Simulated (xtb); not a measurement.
xtb input (GFN2-xTB):

```bash
xtb mol.xyz --gfn 2 --sp --chrg 1 --uhf 1
```
mol.xyz:
```
6

C     -0.07333892     0.62108440     0.12511202
O      0.04964478    -0.69228382    -0.18453082
H     -1.17755159     0.85327864     0.11267856
H      0.62329492    -1.20666677     0.43207005
H      0.46134704     0.96838311     1.00345248
H      0.13578494     1.19676917    -0.82262667
```

Output:

```
-----------------------------------------------------------
     |                   =====================                   |
     |                           x T B                           |
     |                   =====================                   |
     |                         S. Grimme                         |
     |          Mulliken Center for Theoretical Chemistry        |
     |                    University of Bonn                     |
      -----------------------------------------------------------

   xtb is free software: you can redistribute it and/or modify it under
   the terms of the GNU Lesser General Public License as published by
   the Free Software Foundation, either version 3 of the License, or
   (at your option) any later version.

   xtb is distributed in the hope that it will be useful,
   but WITHOUT ANY WARRANTY; without even the implied warranty of
   MERCHANTABILITY or FITNESS FOR A PARTICULAR PURPOSE.  See the
   GNU Lesser General Public License for more details.

   Cite this work as:
   * C. Bannwarth, E. Caldeweyher, S. Ehlert, A. Hansen, P. Pracht,
     J. Seibert, S. Spicher, S. Grimme, WIREs Comput. Mol. Sci., 2020, 11,
     e01493. DOI: 10.1002/wcms.1493

   for GFN2-xTB:
   * C. Bannwarth, S. Ehlert and S. Grimme., J. Chem. Theory Comput., 2019,
     15, 1652-1671. DOI: 10.1021/acs.jctc.8b01176
   for GFN1-xTB:
   * S. Grimme, C. Bannwarth, P. Shushkov, J. Chem. Theory Comput., 2017,
     13, 1989-2009. DOI: 10.1021/acs.jctc.7b00118
   for GFN0-xTB:
   * P. Pracht, E. Caldeweyher, S. Ehlert, S. Grimme, ChemRxiv, 2019, preprint.
     DOI: 10.26434/chemrxiv.8326202.v1
   for GFN-FF:
   * S. Spicher and S. Grimme, Angew. Chem. Int. Ed., 2020, 59, 15665-15673.
     DOI: 10.1002/anie.202004239

   for ALPB and GBSA implicit solvation:
   * S. Ehlert, M. Stahn, S. Spicher, S. Grimme, J. Chem. Theory Comput.,
     2021, 17, 4250-4261. DOI: 10.1021/acs.jctc.1c00471

   for ddCOSMO and CPCM-X implicit solvation:
   * M. Stahn, S. Ehlert, S. Grimme, J. Phys. Chem. A,
     2023, XX, XXXX-XXXX. DOI: 10.1021/acs.jpca.3c04382

   for DFT-D4:
   * E. Caldeweyher, C. Bannwarth and S. Grimme, J. Chem. Phys., 2017,
     147, 034112. DOI: 10.1063/1.4993215
   * E. Caldeweyher, S. Ehlert, A. Hansen, H. Neugebauer, S. Spicher,
     C. Bannwarth and S. Grimme, J. Chem. Phys., 2019, 150, 154122.
     DOI: 10.1063/1.5090222
   * E. Caldeweyher, J.-M. Mewes, S. Ehlert and S. Grimme, Phys. Chem. Chem. Phys.
     2020, 22, 8499-8512. DOI: 10.1039/D0CP00502A

   for sTDA-xTB:
   * S. Grimme and C. Bannwarth, J. Chem. Phys., 2016, 145, 054103.
     DOI: 10.1063/1.4959605

   in the mass-spec context:
   * V. Asgeirsson, C. Bauer and S. Grimme, Chem. Sci., 2017, 8, 4879.
     DOI: 10.1039/c7sc00601b
   * J. Koopman and S. Grimme, ACS Omega 2019, 4, 12, 15120-15133.
     DOI: 10.1021/acsomega.9b02011

   for metadynamics refer to:
   * S. Grimme, J. Chem. Theory Comput., 2019, 155, 2847-2862
     DOI: 10.1021/acs.jctc.9b00143

   for SPH calculations refer to:
   * S. Spicher and S. Grimme, J. Chem. Theory Comput., 2021, 17, 1701-1714
     DOI: 10.1021/acs.jctc.0c01306

   for ONIOM refer to:
   * C. Plett, A. Katbashev, S. Ehlert, S. Grimme, M. Bursch,
     Phys. Chem. Chem. Phys., 2023, 25, 17860-17868. DOI: 10.1039/D3CP02178E

   for DIPRO refer to:
   * J. Kohn, N. Gildemeister, S. Grimme, D. Fazzi, A. Hansen,
     J. Chem. Phys., 2023, just accepted.

   for PTB refer to:
   * S. Grimme, M. Mueller, A. Hansen, J. Chem. Phys., 2023, 158, 124111.
     DOI: 10.1063/5.0137838

   with help from (in alphabetical order)
   P. Atkinson, C. Bannwarth, F. Bohle, G. Brandenburg, E. Caldeweyher
   M. Checinski, S. Dohm, S. Ehlert, S. Ehrlich, I. Gerasimov, C. Hölzer
   A. Katbashev, J. Kohn, J. Koopman, C. Lavigne, S. Lehtola, F. März, M. Müller,
   F. Musil, H. Neugebauer, J. Pisarek, C. Plett, P. Pracht, F. Pultar,
   J. Seibert, P. Shushkov, S. Spicher, M. Stahn, M. Steiner, T. Strunk,
   J. Stückrath, T. Rose, and J. Unsleber

   ID    Z sym.   atoms
    1    6 C      1
    2    8 O      2
    3    1 H      3-6

           -------------------------------------------------
          |                Calculation Setup                |
           -------------------------------------------------

           -------------------------------------------------
          |                 G F N 2 - x T B                 |
           -------------------------------------------------

        Reference                      10.1021/acs.jctc.8b01176
      * Hamiltonian:
        H0-scaling (s, p, d)           1.850000    2.230000    2.230000
        zeta-weighting                 0.500000
      * Dispersion:
        s8                             2.700000
        a1                             0.520000
        a2                             5.000000
        s9                             5.000000
      * Repulsion:
        kExp                           1.500000    1.000000
        rExp                           1.000000
      * Coulomb:
        alpha                          2.000000
        third order                    shell-resolved
        anisotropic                    true
        a3                             3.000000
        a5                             4.000000
        cn-shift                       1.200000
        cn-exp                         4.000000
        max-rad                        5.000000

          ...................................................
          :                      SETUP                      :
          :.................................................:
          :  # basis functions                  12          :
          :  # atomic orbitals                  12          :
          :  # shells                            8          :
          :  # electrons                        13          :
          :  max. iterations                   250          :
          :  Hamiltonian                  GFN2-xTB          :
          :  restarted?                      false          :
          :  GBSA solvation                  false          :
          :  PC potential                    false          :
          :  electronic temp.          300.0000000     K    :
          :  accuracy                    1.0000000          :
          :  -> integral cutoff          0.2500000E+02      :
          :  -> integral neglect         0.1000000E-07      :
          :  -> SCF convergence          0.1000000E-05 Eh   :
          :  -> wf. convergence          0.1000000E-03 e    :
          :  Broyden damping             0.4000000          :
          :  net charge                          1          :
          :  unpaired electrons                  1          :
          ...................................................

 iter      E             dE          RMSdq      gap      omega  full diag
   1     -7.7314175 -0.773142E+01  0.352E+00   13.25       0.0  T
   2     -7.7344682 -0.305067E-02  0.227E+00   13.18       1.0  T
   3     -7.7338699  0.598250E-03  0.637E-01   13.14       1.0  T
   4     -7.7353876 -0.151771E-02  0.177E-01   13.12       1.0  T
   5     -7.7353947 -0.707363E-05  0.302E-02   13.15       1.4  T
   6     -7.7353957 -0.102551E-05  0.106E-02   13.15       3.8  T
   7     -7.7353958 -0.259771E-07  0.112E-03   13.15      36.5  T
   8     -7.7353958  0.437903E-09  0.495E-04   13.15      82.4  T
   9     -7.7353958 -0.100428E-08  0.731E-05   13.15     558.2  T

   *** convergence criteria satisfied after 9 iterations ***

         #    Occupation            Energy/Eh            Energy/eV
      -------------------------------------------------------------
         1        2.0000           -1.0027282             -27.2856
         2        2.0000           -0.9220877             -25.0913
         3        2.0000           -0.8647409             -23.5308
         4        2.0000           -0.8288178             -22.5533
         5        2.0000           -0.8231618             -22.3994
         6        2.0000           -0.7403727             -20.1466
         7        1.0000           -0.6925150             -18.8443 (HOMO)
         8                         -0.2092393              -5.6937 (LUMO)
         9                         -0.1612916              -4.3890
        10                         -0.1479528              -4.0260
        11                         -0.1083227              -2.9476
        12                          0.0448791               1.2212
      -------------------------------------------------------------
                  HL-Gap            0.4832756 Eh           13.1506 eV
             Fermi-level           -0.5836605 Eh          -15.8822 eV

 SCC (total)                   0 d,  0 h,  0 min,  0.001 sec
 SCC setup                      ...        0 min,  0.000 sec (  3.885%)
 Dispersion                     ...        0 min,  0.000 sec (  1.403%)
 classical contributions        ...        0 min,  0.000 sec (  0.740%)
 integral evaluation            ...        0 min,  0.000 sec ( 12.084%)
 iterations                     ...        0 min,  0.001 sec ( 56.470%)
 molecular gradient             ...        0 min,  0.000 sec ( 21.282%)
 printout                       ...        0 min,  0.000 sec (  3.789%)

         :::::::::::::::::::::::::::::::::::::::::::::::::::::
         ::                     SUMMARY                     ::
         :::::::::::::::::::::::::::::::::::::::::::::::::::::
         :: total energy              -7.668234695978 Eh    ::
         :: gradient norm              0.033765479395 Eh/a0 ::
         :: HOMO-LUMO gap             13.150599795516 eV    ::
         ::.................................................::
         :: SCC energy                -7.735395741461 Eh    ::
         :: -> isotropic ES            0.132636358881 Eh    ::
         :: -> anisotropic ES         -0.010679126705 Eh    ::
         :: -> anisotropic XC          0.003083663619 Eh    ::
         :: -> dispersion             -0.000719989589 Eh    ::
         :: repulsion energy           0.067161045483 Eh    ::
         :: add. restraining           0.000000000000 Eh    ::
         :: total charge               1.000000000000 e     ::
         :::::::::::::::::::::::::::::::::::::::::::::::::::::

           -------------------------------------------------
          |                Property Printout                |
           -------------------------------------------------

    * Orbital Energies and Occupations

         #    Occupation            Energy/Eh            Energy/eV
      -------------------------------------------------------------
         1        2.0000           -1.0027282             -27.2856
         2        2.0000           -0.9220877             -25.0913
         3        2.0000           -0.8647409             -23.5308
         4        2.0000           -0.8288178             -22.5533
         5        2.0000           -0.8231618             -22.3994
         6        2.0000           -0.7403727             -20.1466
         7        1.0000           -0.6925150             -18.8443 (HOMO)
         8                         -0.2092393              -5.6937 (LUMO)
         9                         -0.1612916              -4.3890
        10                         -0.1479528              -4.0260
        11                         -0.1083227              -2.9476
        12                          0.0448791               1.2212
      -------------------------------------------------------------
                  HL-Gap            0.4832756 Eh           13.1506 eV
             Fermi-level           -0.5836605 Eh          -15.8822 eV

     #   Z          covCN         q      C6AA      α(0)
     1   6 C        3.614     0.017    20.787     6.580
     2   8 O        1.655    -0.144    16.499     5.483
     3   1 H        0.918     0.278     0.777     1.379
     4   1 H        0.802     0.403     0.479     1.088
Note: The following floating-point exceptions are signalling: IEEE_DENORMAL
normal termination of xtb
     5   1 H        0.925     0.169     1.272     1.764
     6   1 H        0.918     0.278     0.777     1.379

 Mol. C6AA /au·bohr⁶  :        148.109201
 Mol. C8AA /au·bohr⁸  :       3034.952119
 Mol. α(0) /au        :         17.672447

Wiberg/Mayer (AO) data.
largest (>0.10) Wiberg bond orders for each atom

 ---------------------------------------------------------------------------
     #   Z sym  total        # sym  WBO       # sym  WBO       # sym  WBO
 ---------------------------------------------------------------------------
     1   6 C    3.832 --     2 O    1.351     5 H    0.955     6 H    0.762
                             3 H    0.762
     2   8 O    2.335 --     1 C    1.351     4 H    0.821
     3   1 H    0.902 --     1 C    0.762
     4   1 H    0.838 --     2 O    0.821
     5   1 H    0.972 --     1 C    0.955
     6   1 H    0.902 --     1 C    0.762
 ---------------------------------------------------------------------------

Topologies differ in total number of bonds
Writing topology from bond orders to xtbtopo.mol

molecular dipole:
                 x           y           z       tot (Debye)
 q only:        0.058       0.675       0.330
   full:        0.155       0.659       0.460       2.081
molecular quadrupole (traceless):
                xx          xy          yy          xz          yz          zz
 q only:       -0.981      -2.452       2.769       0.642      -1.663      -1.788
  q+dip:       -0.354      -2.737       1.685       0.988      -2.574      -1.331
   full:       -0.438      -2.753       2.062       0.658      -2.511      -1.624

           -------------------------------------------------
          | TOTAL ENERGY               -7.668234695978 Eh   |
          | GRADIENT NORM               0.033765479395 Eh/α |
          | HOMO-LUMO GAP              13.150599795516 eV   |
           -------------------------------------------------

------------------------------------------------------------------------
------------------------------------------------------------------------
 total:
 SCF:
```
